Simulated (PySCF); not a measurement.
# SO2 (sulfur dioxide): B3LYP/STO-3G

What is the vertical ionisation energy of SO2 (sulfur dioxide) at B3LYP/STO-3G? The job is set up through a Python script.

Program for the calculation: PySCF 2.14.0.

14 further runs of the same task are left out: 7 that didn't finish, 7 set aside as unsound or not needed.

**What was measured.**

From NIST CCCBDB, for the gas: vertical ionisation energy 12.5 eV.

The runs below are set against these values where they give the same quantity.

### 1 The system as given

The species is SO2 (3 atoms), meant as a singlet with charge 0. As SMILES, `O=S=O`. Geometry: relaxed at PBE0-D4/def2-TZVP.

Bond lengths: O1–S2 1.431 Å, S2–O3 1.431 Å. Angles: O1–S2–O3 118.9°.

### 2 The energy at B3LYP/STO-3G

geometry.xyz reads:

```xyz
3
O2S
O     -0.974420     0.645900    -0.459510
S      0.269520     0.357380     0.186790
O      0.704900    -1.003280     0.272720
```

input.py reads:

```python
from pyscf import gto, dft

mol = gto.Mole()
mol.atom = 'geometry.xyz'
mol.max_memory = 1860
mol.basis = 'sto-3g'
mol.verbose = 3
mol.charge = 0
mol.spin = 0
mol.build()

mf = dft.RKS(mol)
mf.xc = 'b3lyp'
mf.grids.level = 5
mf.conv_tol = 1e-10
mf.kernel()
if not mf.converged:
    mf = mf.newton().run(mf.mo_coeff, mf.mo_occ)

etot = mf.e_tot
print('Final energy', etot)
```

On the command line:

```console
$ OMP_NUM_THREADS=1 python input.py
```

Log:

```text
converged SCF energy = -541.918175693764
Final energy -541.9181756937643
```

Wall time 1.5 s (1 thread of AMD EPYC 9R45 (Zen 5), shared host); peak memory 0.19 GiB.

### 3 The doublet cation

job.py reads:

```python
from pyscf import gto, dft

mol = gto.M(
    atom='''
O     -0.974420     0.645900    -0.459510
S      0.269520     0.357380     0.186790
O      0.704900    -1.003280     0.272720
''',
    spin=1,
    charge=1,
    basis='sto-3g',
    max_memory=1860,
    verbose=3,
)

mf = dft.UKS(mol)
mf.xc = 'b3lyp'
mf.conv_tol = 1e-10
mf.grids.level = 5
mf.kernel()
if not mf.converged:
    mf = mf.newton().run(mf.mo_coeff, mf.mo_occ)

etot = mf.e_tot
print(f'total energy: {etot:.8f} hartree')
```

On the command line:

```console
$ OMP_NUM_THREADS=1 python job.py
```

Log:

```text
WARN: HOMO -0.291320322795994 >= LUMO -0.291320322795992

converged SCF energy = -541.632298431707  <S^2> = 0.75760079  2S+1 = 2.0075864
total energy: -541.63229843 hartree
```

Run time: 2.6 s. Hardware: 1 thread of AMD EPYC 9R45 (Zen 5), shared host; peak memory 0.2 GiB.

### 4 Outcome

At B3LYP/STO-3G:

```
                                          quantity          value
                         singlet SO2: total energy  -541.91818 Eh
                        singlet SO2: dipole moment         1.37 D
                          singlet SO2: HOMO energy       -3.39 eV
                          singlet SO2: LUMO energy        0.99 eV
                        singlet SO2: HOMO–LUMO gap        4.39 eV
                      doublet cation: total energy  -541.63230 Eh
doublet cation: HOMO energy (highest over α and β)      -15.39 eV
 doublet cation: LUMO energy (lowest over α and β)      -12.11 eV
                              doublet cation: ⟨S²⟩          0.758
vertical ionisation energy (to the doublet cation)       7.779 eV
```

**Reading.** The vertical ionisation energy comes to 7.78 eV (751 kJ/mol). The negative HOMO energy of the first species, 3.39 eV, lies 4.39 eV below that difference. The measured vertical value is 12.50 eV (NIST CCCBDB): this level is 4.72 eV (38 %) too low. In a minimal basis such a difference can be off by several eV, whatever the method. Mulliken charges (doublet cation) run from -0.08 on O1 to +1.16 on S2; they depend strongly on the basis.
